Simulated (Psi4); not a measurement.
**C3H3NO (isoxazole): r2SCAN/def2-SVP**

Aim: the energy change on altering one bond length of C3H3NO (isoxazole) at r2SCAN/def2-SVP, from 2 runs. 

The calculation is run with Psi4 1.11.

**Measured values to compare with.**

NIST CCCBDB quotes, for the gas: dipole moment 2.9 D.

The runs below are set against these values where they give the same quantity.

## Step 1: The system as given

C3H3NO has 8 atoms, charge 0, and is taken as a singlet. SMILES: `c1cnoc1`. Geometry: relaxed at PBE0-D4/def2-TZVP.

Bond lengths: C1–C2 1.416 Å, C2–N3 1.302 Å, N3–O4 1.373 Å, C1–C5 1.352 Å, O4–C5 1.333 Å, C1–H6 1.076 Å, C2–H7 1.080 Å, C5–H8 1.079 Å. Some angles: C1–C2–N3 112.0°, C2–C1–C5 102.7°, C2–N3–O4 105.7°, N3–O4–C5 109.2°, C1–C5–O4 110.4°, C1–C2–H7 129.0°, N3–C2–H7 119.0°, C2–C1–H6 128.9°, C5–C1–H6 128.4°, C1–C5–H8 133.5°.

## Step 2: Energy and forces at r2SCAN/def2-SVP

The input, input.inp:

```
memory 2.2 GB

molecule molecule1 {
  0 1
  C
  C 1 r2
  N 2 r3 1 a3
  O 3 r4 2 a4 1 d4
  C 4 r5 3 a5 2 d5
  H 1 r6 5 a6 4 d6
  H 2 r7 3 a7 4 d7
  H 5 r8 4 a8 3 d8

  r2 = 1.415599
  r3 = 1.302313
  a3 = 112.0318
  r4 = 1.372508
  a4 = 105.67061
  d4 = -0.0
  r5 = 1.332664
  a5 = 109.19404
  d5 = -0.00106
  r6 = 1.076359
  a6 = 128.37659
  d6 = 179.9989
  r7 = 1.080288
  a7 = 118.99134
  d7 = 179.99823
  r8 = 1.078657
  a8 = 116.10387
  d8 = 179.99825
  symmetry c1
  no_reorient
  no_com
}

set {
  basis                def2-SVP
  reference            rks
  puream               true
  e_convergence        1e-09
  d_convergence        1e-08
  scf_type             pk
  dft_radial_points    99
  dft_spherical_points 590
}

energy_value, wavefunction = gradient('r2scan', return_wfn=True)
oeprop(wavefunction, 'WIBERG_LOWDIN_INDICES', 'MAYER_INDICES', 'DIPOLE', title='R2SCAN')
```

The run is started by

```
$ psi4 -i input.inp -o input.out -n 1
```

input.out:

```text
[...]
  Running in c1 symmetry.
[...]
  Nuclear repulsion =  163.234955995261288
[...]
  Multiplicity = 1
[...]
  Nalpha       = 18
  Nbeta        = 18
[...]
    Number of basis functions: 85
[...]
   @RKS iter   1:  -245.48013322628884    6.62493e-02   7.62491e-03 DIIS/ADIIS
[...]
   @RKS iter  12:  -245.71627655426749   -9.57812e-12   6.49846e-09 DIIS
[...]
    Orbital Energies [Eh]
    ---------------------
    Doubly Occupied:
       1A    -19.057163     2A    -14.216806     3A    -10.120541
       4A    -10.087714     5A    -10.066115     6A     -1.117988
       7A     -0.833672     8A     -0.765506     9A     -0.602904
      10A     -0.562684    11A     -0.517681    12A     -0.451259
      13A     -0.429833    14A     -0.393824    15A     -0.364213
      16A     -0.287339    17A     -0.272969    18A     -0.255328
[...]
  @RKS Final Energy:  -245.71627655426749
   => Energetics <=
    Nuclear Repulsion Energy =            163.2349559952612879
    One-Electron Energy =                -655.8143449132646765
    Two-Electron Energy =                 279.5531063510985632
    DFT Exchange-Correlation Energy =     -32.6899939873626835
    Empirical Dispersion Energy =           0.0000000000000000
    VV10 Nonlocal Energy =                  0.0000000000000000
    Total Energy =                       -245.7162765542674947
[...]
  -Total Gradient:
     Atom            X                  Y                   Z
    ------   -----------------  -----------------  -----------------
       1        0.000002361932    -0.008334719251    -0.000811141342
       2        0.000001181278    -0.006128951851     0.002408043431
       3       -0.000000284563     0.009115393438    -0.012156247529
       4        0.000002444383     0.006742262579    -0.000859630726
       5       -0.000005933986     0.006853334670     0.005287707739
       6        0.000000423771    -0.006340315532     0.005004880855
       7       -0.000001434964    -0.006151315871    -0.004984595503
       8        0.000001242574     0.004381069031     0.006435664178
[...]
 Multipole Moments:
 ------------------------------------------------------------------------------------
     Multipole            Electronic (a.u.)      Nuclear  (a.u.)        Total (a.u.)
 ------------------------------------------------------------------------------------
 L = 1.  Multiply by 2.5417464519 to convert [e a0] to [Debye]
 Dipole X            :          0.0000014           -0.0000054           -0.0000040
 Dipole Y            :         -1.8071526            2.4897124            0.6825598
 Dipole Z            :          1.0916194           -1.9946542           -0.9030348
 Magnitude           :                                                    1.1319716
[...]
```

It took 72 s on 1 thread of Intel Xeon Platinum 8259CL at 2.50GHz (Skylake/Cascade Lake), shared host; peak memory 1.5 GiB.

## Step 3: The distorted shape: a single-point energy at r2SCAN/def2-SVP

The input, calc.dat:

```
memory 2200 MB

molecule geom {
  C     -1.026220     0.209834    -0.082049
  C      0.352730    -0.109846    -0.067159
  N      0.742100    -0.645786    -1.188399
  O     -0.375860    -0.696486    -1.982989
  C     -1.411160    -0.187796    -1.315619
  H     -1.624360     0.657824     0.692601
  H      1.652480     0.146850     1.356160
  H     -2.353330    -0.173206    -1.840599
  symmetry c1
}

set puream true
set e_convergence 1e-09
set d_convergence 1e-08
set scf_type pk
set dft_radial_points 99
set dft_spherical_points 590

e_tot = energy('r2scan/def2-SVP')
```

The run is started by

```
$ psi4 -i calc.dat -o calc.out -n 1
```

calc.out:

```text
[...]
  Running in c1 symmetry.
[...]
  Nuclear repulsion =  160.535845562174643
[...]
  Multiplicity = 1
[...]
  Nalpha       = 18
  Nbeta        = 18
[...]
    Number of basis functions: 85
[...]
   @RKS iter   1:  -245.23742081331011    1.23116e-01   8.42229e-03 DIIS/ADIIS
[...]
   @RKS iter  13:  -245.58230145994278   -7.22196e-11   5.89400e-09 DIIS
[...]
    Orbital Energies [Eh]
    ---------------------
    Doubly Occupied:
       1A    -19.067914     2A    -14.225348     3A    -10.132113
       4A    -10.129343     5A    -10.077770     6A     -1.127884
       7A     -0.839210     8A     -0.774183     9A     -0.604852
      10A     -0.554825    11A     -0.506569    12A     -0.459209
      13A     -0.428345    14A     -0.378158    15A     -0.311260
      16A     -0.293505    17A     -0.276171    18A     -0.262262
[...]
  @RKS Final Energy:  -245.58230145994278
   => Energetics <=
    Nuclear Repulsion Energy =            160.5358455621746430
    One-Electron Energy =                -650.1774901176836465
    Two-Electron Energy =                 276.5622777447739509
    DFT Exchange-Correlation Energy =     -32.5029346492077238
    Empirical Dispersion Energy =           0.0000000000000000
    VV10 Nonlocal Energy =                  0.0000000000000000
    Total Energy =                       -245.5823014599427836
[...]
 Multipole Moments:
 ------------------------------------------------------------------------------------
     Multipole            Electronic (a.u.)      Nuclear  (a.u.)        Total (a.u.)
 ------------------------------------------------------------------------------------
 L = 1.  Multiply by 2.5417464519 to convert [e a0] to [Debye]
 Dipole X            :          0.2922889           -1.2468047           -0.9545157
 Dipole Y            :         -1.0097857            1.4304845            0.4206989
 Dipole Z            :         -2.3757692            2.8690527            0.4932835
 Magnitude           :                                                    1.1538702
[...]
```

It took 66 s on 1 thread of Intel Xeon Platinum 8259CL at 2.50GHz (Skylake/Cascade Lake), shared host; peak memory 1.5 GiB.

## Step 4: What came out

At r2SCAN/def2-SVP:

```
                                                         quantity          value
                                        first shape: total energy  -245.71628 Eh
                                       first shape: dipole moment         2.88 D
                                         first shape: HOMO energy       -6.95 eV
                                         first shape: LUMO energy       -1.25 eV
                                       first shape: HOMO–LUMO gap        5.70 eV
                            first shape: largest force on an atom     0.781 eV/Å
                                    distorted shape: total energy  -245.58230 Eh
                                   distorted shape: dipole moment         2.93 D
                                     distorted shape: HOMO energy       -7.14 eV
                                     distorted shape: LUMO energy       -3.44 eV
                                   distorted shape: HOMO–LUMO gap        3.69 eV
energy change with the C2–H7 bond stretched from 1.080 to 1.944 Å       3.646 eV
```

In words: One bond (distorted shape) is far stretched, which a spin-restricted single reference describes badly; a broken-symmetry solution may lie lower. With the C2–H7 bond stretched from 1.080 to 1.944 Å the energy rises by 3.65 eV (352 kJ/mol). The first shape isn't relaxed at this level, so the change isn't measured from a minimum. A restricted reference can't describe the breaking bond well at this length. The largest force (first shape) is 0.78 eV/Å: the shape isn't a stationary point for this species at this level. The measured dipole moment is 2.90 D (NIST CCCBDB); the computed value is 0.02 D (0.8 %) too low.
